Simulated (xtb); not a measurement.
xtb input (GFN2-xTB):

```bash
xtb mol.xyz --gfn 2 --sp --chrg 0 --uhf 2
```
mol.xyz:
```
3

N     -0.00000000    -0.00000000    -1.19434265
N     -0.00000000    -0.00000000    -0.07337328
O      0.00000000     0.00000000     1.10925144
```

Output:

```
-----------------------------------------------------------
     |                   =====================                   |
     |                           x T B                           |
     |                   =====================                   |
     |                         S. Grimme                         |
     |          Mulliken Center for Theoretical Chemistry        |
     |                    University of Bonn                     |
      -----------------------------------------------------------

   xtb is free software: you can redistribute it and/or modify it under
   the terms of the GNU Lesser General Public License as published by
   the Free Software Foundation, either version 3 of the License, or
   (at your option) any later version.

   xtb is distributed in the hope that it will be useful,
   but WITHOUT ANY WARRANTY; without even the implied warranty of
   MERCHANTABILITY or FITNESS FOR A PARTICULAR PURPOSE.  See the
   GNU Lesser General Public License for more details.

   Cite this work as:
   * C. Bannwarth, E. Caldeweyher, S. Ehlert, A. Hansen, P. Pracht,
     J. Seibert, S. Spicher, S. Grimme, WIREs Comput. Mol. Sci., 2020, 11,
     e01493. DOI: 10.1002/wcms.1493

   for GFN2-xTB:
   * C. Bannwarth, S. Ehlert and S. Grimme., J. Chem. Theory Comput., 2019,
     15, 1652-1671. DOI: 10.1021/acs.jctc.8b01176
   for GFN1-xTB:
   * S. Grimme, C. Bannwarth, P. Shushkov, J. Chem. Theory Comput., 2017,
     13, 1989-2009. DOI: 10.1021/acs.jctc.7b00118
   for GFN0-xTB:
   * P. Pracht, E. Caldeweyher, S. Ehlert, S. Grimme, ChemRxiv, 2019, preprint.
     DOI: 10.26434/chemrxiv.8326202.v1
   for GFN-FF:
   * S. Spicher and S. Grimme, Angew. Chem. Int. Ed., 2020, 59, 15665-15673.
     DOI: 10.1002/anie.202004239

   for ALPB and GBSA implicit solvation:
   * S. Ehlert, M. Stahn, S. Spicher, S. Grimme, J. Chem. Theory Comput.,
     2021, 17, 4250-4261. DOI: 10.1021/acs.jctc.1c00471

   for ddCOSMO and CPCM-X implicit solvation:
   * M. Stahn, S. Ehlert, S. Grimme, J. Phys. Chem. A,
     2023, XX, XXXX-XXXX. DOI: 10.1021/acs.jpca.3c04382

   for DFT-D4:
   * E. Caldeweyher, C. Bannwarth and S. Grimme, J. Chem. Phys., 2017,
     147, 034112. DOI: 10.1063/1.4993215
   * E. Caldeweyher, S. Ehlert, A. Hansen, H. Neugebauer, S. Spicher,
     C. Bannwarth and S. Grimme, J. Chem. Phys., 2019, 150, 154122.
     DOI: 10.1063/1.5090222
   * E. Caldeweyher, J.-M. Mewes, S. Ehlert and S. Grimme, Phys. Chem. Chem. Phys.
     2020, 22, 8499-8512. DOI: 10.1039/D0CP00502A

   for sTDA-xTB:
   * S. Grimme and C. Bannwarth, J. Chem. Phys., 2016, 145, 054103.
     DOI: 10.1063/1.4959605

   in the mass-spec context:
   * V. Asgeirsson, C. Bauer and S. Grimme, Chem. Sci., 2017, 8, 4879.
     DOI: 10.1039/c7sc00601b
   * J. Koopman and S. Grimme, ACS Omega 2019, 4, 12, 15120-15133.
     DOI: 10.1021/acsomega.9b02011

   for metadynamics refer to:
   * S. Grimme, J. Chem. Theory Comput., 2019, 155, 2847-2862
     DOI: 10.1021/acs.jctc.9b00143

   for SPH calculations refer to:
   * S. Spicher and S. Grimme, J. Chem. Theory Comput., 2021, 17, 1701-1714
     DOI: 10.1021/acs.jctc.0c01306

   for ONIOM refer to:
   * C. Plett, A. Katbashev, S. Ehlert, S. Grimme, M. Bursch,
     Phys. Chem. Chem. Phys., 2023, 25, 17860-17868. DOI: 10.1039/D3CP02178E

   for DIPRO refer to:
   * J. Kohn, N. Gildemeister, S. Grimme, D. Fazzi, A. Hansen,
     J. Chem. Phys., 2023, just accepted.

   for PTB refer to:
   * S. Grimme, M. Mueller, A. Hansen, J. Chem. Phys., 2023, 158, 124111.
     DOI: 10.1063/5.0137838

   with help from (in alphabetical order)
   P. Atkinson, C. Bannwarth, F. Bohle, G. Brandenburg, E. Caldeweyher
   M. Checinski, S. Dohm, S. Ehlert, S. Ehrlich, I. Gerasimov, C. Hölzer
   A. Katbashev, J. Kohn, J. Koopman, C. Lavigne, S. Lehtola, F. März, M. Müller,
   F. Musil, H. Neugebauer, J. Pisarek, C. Plett, P. Pracht, F. Pultar,
   J. Seibert, P. Shushkov, S. Spicher, M. Stahn, M. Steiner, T. Strunk,
   J. Stückrath, T. Rose, and J. Unsleber

   ID    Z sym.   atoms
    1    7 N      1, 2
    2    8 O      3

           -------------------------------------------------
          |                Calculation Setup                |
           -------------------------------------------------

           -------------------------------------------------
          |                 G F N 2 - x T B                 |
           -------------------------------------------------

        Reference                      10.1021/acs.jctc.8b01176
      * Hamiltonian:
        H0-scaling (s, p, d)           1.850000    2.230000    2.230000
        zeta-weighting                 0.500000
      * Dispersion:
        s8                             2.700000
        a1                             0.520000
        a2                             5.000000
        s9                             5.000000
      * Repulsion:
        kExp                           1.500000    1.000000
        rExp                           1.000000
      * Coulomb:
        alpha                          2.000000
        third order                    shell-resolved
        anisotropic                    true
        a3                             3.000000
        a5                             4.000000
        cn-shift                       1.200000
        cn-exp                         4.000000
        max-rad                        5.000000

          ...................................................
          :                      SETUP                      :
          :.................................................:
          :  # basis functions                  12          :
          :  # atomic orbitals                  12          :
          :  # shells                            6          :
          :  # electrons                        16          :
          :  max. iterations                   250          :
          :  Hamiltonian                  GFN2-xTB          :
          :  restarted?                      false          :
          :  GBSA solvation                  false          :
          :  PC potential                    false          :
          :  electronic temp.          300.0000000     K    :
          :  accuracy                    1.0000000          :
          :  -> integral cutoff          0.2500000E+02      :
          :  -> integral neglect         0.1000000E-07      :
          :  -> SCF convergence          0.1000000E-05 Eh   :
          :  -> wf. convergence          0.1000000E-03 e    :
          :  Broyden damping             0.4000000          :
          :  net charge                          0          :
          :  unpaired electrons                  2          :
          ...................................................

 iter      E             dE          RMSdq      gap      omega  full diag
   1     -9.6888911 -0.968889E+01  0.606E+00    0.00       0.0  T
   2     -9.7128194 -0.239282E-01  0.278E+00    0.00       1.0  T
   3     -9.7131893 -0.369983E-03  0.161E+00    0.00       1.0  T
   4     -9.7132757 -0.863410E-04  0.324E-01    0.00       1.0  T
   5     -9.7136498 -0.374078E-03  0.925E-02    0.00       1.0  T
   6     -9.7136521 -0.237133E-05  0.203E-02    0.00       2.8  T
   7     -9.7136529 -0.775793E-06  0.709E-03    0.00       8.1  T
   8     -9.7136529 -0.363921E-07  0.860E-04    0.00      67.2  T
   9     -9.7136529 -0.678218E-09  0.474E-04    0.00     121.9  T

   *** convergence criteria satisfied after 9 iterations ***

         #    Occupation            Energy/Eh            Energy/eV
      -------------------------------------------------------------
         1        2.0000           -0.8076715             -21.9779
       ...           ...                  ...                  ...
         3        2.0000           -0.6584072             -17.9162
         4        2.0000           -0.6575113             -17.8918
         5        2.0000           -0.6575113             -17.8918
         6        1.9987           -0.5109959             -13.9049
         7        1.5006           -0.5046711             -13.7328
         8        1.5006           -0.5046711             -13.7328
         9        0.5000           -0.2631496              -7.1607 (HOMO)
        10        0.5000           -0.2631496              -7.1607 (LUMO)
        11                          0.0984309               2.6784
        12                          1.0378220              28.2406
      -------------------------------------------------------------
                  HL-Gap            0.0000000 Eh            0.0000 eV
             Fermi-level           -0.3839091 Eh          -10.4467 eV

 transition dipole moment (au) for excitation:           8           9
     X       Y       Z
  -0.0000  -0.0000  -0.0005  total (au/Debye):    0.000   0.001
 dE (eV)             :    6.572
 oscillator strength :  0.49074E-07

 SCC (total)                   0 d,  0 h,  0 min,  0.007 sec
 SCC setup                      ...        0 min,  0.000 sec (  1.184%)
 Dispersion                     ...        0 min,  0.000 sec (  0.377%)
 classical contributions        ...        0 min,  0.000 sec (  0.181%)
 integral evaluation            ...        0 min,  0.000 sec (  3.873%)
 iterations                     ...        0 min,  0.006 sec ( 78.086%)
 molecular gradient             ...        0 min,  0.001 sec (  7.854%)
 printout                       ...        0 min,  0.001 sec (  8.174%)

         :::::::::::::::::::::::::::::::::::::::::::::::::::::
         ::                     SUMMARY                     ::
         :::::::::::::::::::::::::::::::::::::::::::::::::::::
         :: total energy              -9.618153924305 Eh    ::
         :: gradient norm              0.285486342161 Eh/a0 ::
         :: HOMO-LUMO gap              0.000000000014 eV    ::
         ::.................................................::
         :: SCC energy                -9.713652941977 Eh    ::
         :: -> isotropic ES            0.008761662843 Eh    ::
         :: -> anisotropic ES          0.003410156152 Eh    ::
         :: -> anisotropic XC          0.006290671581 Eh    ::
         :: -> dispersion             -0.000709143820 Eh    ::
         :: repulsion energy           0.095499017673 Eh    ::
         :: add. restraining           0.000000000000 Eh    ::
         :: total charge              -0.000000000000 e     ::
         :::::::::::::::::::::::::::::::::::::::::::::::::::::

           -------------------------------------------------
          |                Property Printout                |
           -------------------------------------------------

    * Orbital Energies and Occupations

         #    Occupation            Energy/Eh            Energy/eV
      -------------------------------------------------------------
         1        2.0000           -0.8076715             -21.9779
         2        2.0000           -0.7532443             -20.4968
         3        2.0000           -0.6584072             -17.9162
         4        2.0000           -0.6575113             -17.8918
         5        2.0000           -0.6575113             -17.8918
         6        1.9987           -0.5109959             -13.9049
         7        1.5006           -0.5046711             -13.7328
         8        1.5006           -0.5046711             -13.7328
         9        0.5000           -0.2631496              -7.1607 (HOMO)
        10        0.5000           -0.2631496              -7.1607 (LUMO)
        11                          0.0984309               2.6784
        12                          1.0378220              28.2406
      -------------------------------------------------------------
                  HL-Gap            0.0000000 Eh            0.0000 eV
             Fermi-level           -0.3839091 Eh          -10.4467 eV

     #   Z          covCN         q      C6AA      α(0)
Note: The following floating-point exceptions are signalling: IEEE_DENORMAL
normal termination of xtb
     1   7 N        0.982    -0.176    24.425     7.110
     2   7 N        1.904     0.350    16.344     5.994
     3   8 O        0.924    -0.174    17.629     5.631

 Mol. C6AA /au·bohr⁶  :        173.558494
 Mol. C8AA /au·bohr⁸  :       3723.412064
 Mol. α(0) /au        :         18.734140

Wiberg/Mayer (AO) data.
largest (>0.10) Wiberg bond orders for each atom

 ---------------------------------------------------------------------------
     #   Z sym  total        # sym  WBO       # sym  WBO       # sym  WBO
 ---------------------------------------------------------------------------
     1   7 N    1.741 --     2 N    1.645
     2   7 N    3.146 --     1 N    1.645     3 O    1.501
     3   8 O    1.598 --     2 N    1.501
 ---------------------------------------------------------------------------

Topologies differ in total number of bonds
Writing topology from bond orders to xtbtopo.mol

molecular dipole:
                 x           y           z       tot (Debye)
 q only:        0.000       0.000      -0.017
   full:        0.000      -0.000       0.214       0.544
molecular quadrupole (traceless):
                xx          xy          yy          xz          yz          zz
 q only:        0.828       0.000       0.828       0.000       0.000      -1.655
  q+dip:        1.913       0.000       1.913      -0.000       0.000      -3.825
   full:        2.213      -0.000       2.213      -0.000       0.000      -4.427

           -------------------------------------------------
          | TOTAL ENERGY               -9.618153924305 Eh   |
          | GRADIENT NORM               0.285486342161 Eh/α |
          | HOMO-LUMO GAP               0.000000000014 eV   |
           -------------------------------------------------

------------------------------------------------------------------------
------------------------------------------------------------------------
 total:
 SCF:
```
